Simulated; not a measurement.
Candidates compared on computed values. A wave plate or polarising prism needs a large difference between the ordinary and extraordinary index, and a gap wide enough to pass the light.

The yardstick is MgF2. Wavelength 2000 nm, with the indices taken from ε∞; only gaps 0.6 eV or more above the photon energy were drawn.

Where the numbers come from: ε∞ across c, ε∞ along c: LDA, linear response; gap: HSE06, on its own or a semilocal cell. Cells of the HSE06 gaps: its own cell for sapphire, MgF2, α-quartz SiO2, ZrO2; the r²SCAN+D4 cell for MoSe2, CuI (P-3m1, hP4); the PBEsol cell for 6H-BeO.

Started from generated or typed cells, with no claim that the phase is known: 6H-BeO. Runs started from generated or typed cells of the structure named: sapphire (for some of its values); ZrO2; MoSe2. No claim is made that these are known or stable phases: CuI (P-3m1, hP4). Over 15 meV/atom above the lowest phase of their formula at hand: ZrO2 (27 meV/atom, r²SCAN). Known as high-temperature phases, here as static cells: ZrO2. Spin–orbit coupling is left out unless named; in separate runs it moves the gap by CuI (P-3m1, hP4) −0.23 eV (r²SCAN); it moves the gap of ZrO2, MoSe2 by under 0.05 eV. LDA has no dispersion term, so the spacing of layers, chains or molecules in MoSe2, CuI (P-3m1, hP4) can be off by several percent.

```csv
crystal,ε∞ across c,ε∞ along c,E_g (eV),measured gap (eV)
sapphire (α-Al2O3),3.246,3.206,8.16,–
"MgF2 (rutile), reference",2.046,2.084,9.40,12.40
α-quartz SiO2,2.524,2.558,7.69,–
ZrO2 (P4₂/nmc),5.768,5.252,5.74,–
MoSe2 (P6₃/mmc),16.76,8.803,1.42,1.09
6H-BeO,3.101,3.124,9.28,–
"CuI (P-3m1, hP4)",6.564,6.072,2.95,–
```

Definitions used: n_o = √(ε∞ across c); n_e = √(ε∞ along c); Δn = n_e − n_o; zero-order plate = λ/(4|Δn|).

Work out n_o, n_e, Δn and plate thickness for 6H-BeO.


1. n_o = √3.101 = 1.7610
2. n_e = √3.124 = 1.7675
3. Δn = 1.7675 − 1.7610 = 0.0065
4. plate thickness: 2000 nm/(4 × |0.0065|) = 77 μm

Rank all rows by plate thickness, thinnest first.

The same steps for every row:

```csv
crystal,n_o,n_e,Δn,quarter-wave plate (μm)
sapphire (α-Al2O3),1.8017,1.7905,−0.0112,45
"MgF2 (rutile), reference",1.4304,1.4436,0.0132,38
α-quartz SiO2,1.5887,1.5994,0.0107,47
ZrO2 (P4₂/nmc),2.4017,2.2917,−0.1100,4.5
MoSe2 (P6₃/mmc),4.0939,2.9670,−1.1269,0.44
6H-BeO,1.7610,1.7675,0.0065,77
"CuI (P-3m1, hP4)",2.5620,2.4641,−0.0979,5.1
```

In order of plate thickness, thinnest first: MoSe2 (0.44 ± 0.036), ZrO2 (4.5 ± 0.50) ≈ CuI (P-3m1, hP4) (5.1 ± 0.62), MgF2 (38 ± 15) ≈ sapphire (45 ± 26) ≈ α-quartz SiO2 (47 ± 25) ≈ 6H-BeO (77 ± 74). The ± follows from allowances picked for this note (ε∞ across c 0.5 %, ε∞ along c 0.5 %, 8 % for the model), carried to first order and added in quadrature; ≈ joins neighbours closer than their two ± added in quadrature. 3 of the 6 others clearly beat the reference on this figure.

Positive uniaxial (n_e over n_o): MgF2, α-quartz SiO2, 6H-BeO. Negative: sapphire, ZrO2, MoSe2, CuI (P-3m1, hP4).

Gap, computed minus measured: MgF2 −3.00 eV, MoSe2 +0.33 eV.

ε∞ is the long-wavelength electronic value; dispersion raises indices towards the gap. A plate needs the c axis in its plane, while layered crystals cleave across c. Where several phases of a formula are at hand, those over 0.1 eV/atom above the lowest were not drawn (by r²SCAN where it compared them, else by the largest value; a layered or molecular lowest phase counts only with a dispersion term); other phases could lie lower still. Crystals of Pb, Bi, Tl or Hg, those whose gap spin–orbit coupling moves by over 0.3 eV, and those of Te, I or Sb with no such test at hand were not drawn. Values belong to the structures named, which need not be the stable ones; other polymorphs differ. The rows are a sample and no shortlist: familiar crystals first, some related and some not, whatever their agreement with measurement; tables with many equal figures were not kept. Limits of the draw: |Δn| over 0.006; no unfamiliar magnets, and cubic perovskites only if shown or known to be stable. As a rule kept out of such tables: 4f compounds, open-shell compounds run without a Hubbard term, cells found unstable in the tests at hand, cells close to a higher symmetry, and runs set to a pressure or over 12 % in volume from the crystal's fullest run. A dash marks a value that is not given here.

A measured value of the kinds listed is shown where the reference table holds a checked lead value of that kind for the structure, not marked there as doubtful, approximate or recalled, whatever its agreement with ours; values from the Materials Project, the COD, web pages and sources after 2024 are not used, and direct gaps only where our runs find the gap direct. Sources of the measured entries: MgF2 gap (temperature not stated), as given in Aguado et al. 1999, arXiv:cond-mat/9901145. MoSe2 gap (bulk 2H; room temperature), as given in Bastos et al. 2019, arXiv:1903.08112. Differences from them hold thermal and zero-point effects unless the basis says static lattice.
